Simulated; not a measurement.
Q: Sr₃BiN (anti-perovskite, Pm-3m) is relaxed with LDA (plane waves, PAW). What lattice parameters of the conventional cell result?

A: a = 5.108 Å.

Q: Is it a metal or does it have a gap at this level?

A: A gap of 0.13 eV, direct.

Measured, for comparison: gap (eV) 0.89 [optical gap; temperature not stated; phase assumed; as given in Frank Gäbler, Martin Kirchner, Walter Schnelle et al., Zeitschrift für anorganische und allgemeine Chemie (2004), doi:10.1002/zaac.200400256] against 0.13 (no spin–orbit coupling). The calculation is for a static lattice.

The first step of the workflow began from a Materials Project structure, measured or hypothetical; the Crystallography Open Database copy checked does not list it. Its standing as an ambient phase is unchecked. The LDA relaxation kept the symmetry of its start; of distortions, only those at the zone centre were tested. Spin–orbit coupling is left out wherever it is not named.

Potentials: the later of the program's two PAW sets.
